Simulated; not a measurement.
**The cluster Si₄− (doublet): trial inputs and their diagnosis**

Aim: try 2 inputs for the cluster Si₄− (doublet) as typed, read how each ends, and find what has to change.

The runs use an electronic-structure code, Gaussian basis; the settings change from run to run.

## Step 1: The relaxed structure

An earlier B3LYP-D4 in a triple-zeta def2 set relaxation fixed the geometry.

4 atoms, charge -1, spin multiplicity 2.

Atoms are counted from 1 here; the program's logs count them from 0.

Bond lengths: Si1–Si2 2.320 Å, Si1–Si3 2.320 Å, Si2–Si3 2.358 Å, Si2–Si4 2.320 Å, Si3–Si4 2.320 Å. Angles: Si2–Si1–Si3 61.1°, Si1–Si2–Si3 59.5°, Si1–Si2–Si4 118.9°, Si3–Si2–Si4 59.5°, Si1–Si3–Si2 59.5°, Si1–Si3–Si4 118.9°, Si2–Si3–Si4 59.5°, Si2–Si4–Si3 61.1°.

## Step 2: Try 1

File in.yaml:

```yaml
crystal:
  periodic: [false, false, false]
  atoms:
    - {symbol: Si, position_ang: [-1.962242, -0.764942, -0.127911]}
    - {symbol: Si, position_ang: [-0.271476, 1.117268, -0.110656]}
    - {symbol: Si, position_ang: [0.327534, -0.988262, 0.406455]}
    - {symbol: Xx, position_ang: [1.904786, 0.670536, 0.195804]}
basis:
  gaussian: {orbitals: "6-31++G**"}
total_charge: -1
magnetization: {spin_polarized: true, initial_magnetization: 1}
hamiltonian: {xc: {name: BHLYP}}
scf: {lower_state_search: light}
output: {forces: true}
```

On the command line:

```
$ dft run in.yaml --threads 4 --pin off --events-out ev --progress --plain --max-ram 3916MiB
```

Log:

```text
Error: YAML parse error: error: line 7 column 16: `Xx` is not an element symbol (H … Og, case-exact)
 --> <input>:7:16
  |
5 |     - {symbol: Si, position_ang: [-0.271476, 1.117268, -0.110656]}
6 |     - {symbol: Si, position_ang: [0.327534, -0.988262, 0.406455]}
7 |     - {symbol: Xx, position_ang: [1.904786, 0.670536, 0.195804]}
  |                ^ `Xx` is not an element symbol (H … Og, case-exact)
8 | basis:
9 |   gaussian: {orbitals: "6-31++G**"}
  |
```

Wall time 0.05 s (4 threads of Arm Neoverse V1, shared host).

What is wrong: Refused before any calculation. An element symbol is wrong. Its coordinates are also moved off the relaxed structure (shortest distance 2.24 Å, against 2.32 Å), and have to be restored too. Cure: correct the symbol.

## Step 3: Try 2

File in.yaml:

```yaml
crystal:
  periodic: [false, false, false]
  atoms:
    - {symbol: Si, position_ang: [-2.051844, -0.803793, -0.389400]}
    - {symbol: Si, position_ang: [-0.389052, 1.192643, -0.412209]}
    - {symbol: Si, position_ang: [0.388883, -1.192505, 0.412827]}
    - {symbol: Si, position_ang: [2.052024, 0.803655, 0.388793]}
basis:
  gaussian: {orbitals: cc-pVTZ-PP}
total_charge: -1
magnetization: {spin_polarized: true, initial_magnetization: 1}
hamiltonian: {xc: {name: B3LYP}, dispersion: d3bj}
scf: {lower_state_search: off}
output: {forces: true}
```

Launched as before.

Log:

```text
Functional definition: B3LYP
  name "B3LYP"
  cite "Stephens, Devlin, Chabalowski & Frisch, J. Phys. Chem. 98, 11623 (1994) doi:10.1021/j100096a001"
  cite "Becke, Phys. Rev. A 38, 3098 (1988) doi:10.1103/PhysRevA.38.3098"
  cite "Lee, Yang & Parr, Phys. Rev. B 37, 785 (1988) doi:10.1103/PhysRevB.37.785"
  cite "Vosko, Wilk & Nusair, Can. J. Phys. 58, 1200 (1980) doi:10.1139/p80-159"
  parameter a0 = 0.2
  parameter ax = 0.72
  parameter ac = 0.81
  exchange = (1 - a0 - ax)*slater_x + ax*b88_x + a0*exact_x
  correlation = (1 - ac)*vwn_rpa_c + ac*lyp_c
these checks for a lower state are left out or cut short: stability, starts, cluster_reference, orbital_swaps, neighbouring_geometries, increment
Error: <dir> the basis set cc-pVTZ-PP has no functions for Si
```

Run time: 0.05 s. Hardware: 4 threads of Arm Neoverse V1, shared host.

**Diagnosis.** The program refused the input. The basis set is misnamed or doesn't suit the job. Its coordinates are also moved off the relaxed structure (shortest distance 2.60 Å, against 2.32 Å), and have to be restored too. Cure: name an orbital basis set that the library holds for every element here.

## Step 4: Summary

| try | level | ended | cause | time |
| --- | --- | --- | --- | --- |
| 1 | BHLYP/6-31++G** | refused | an element symbol is wrong | 0.05 s |
| 2 | B3LYP/cc-pVTZ-PP | refused | the basis set is misnamed or doesn't suit the job | 0.05 s |

2 refused. A refusal costs next to no computing time.
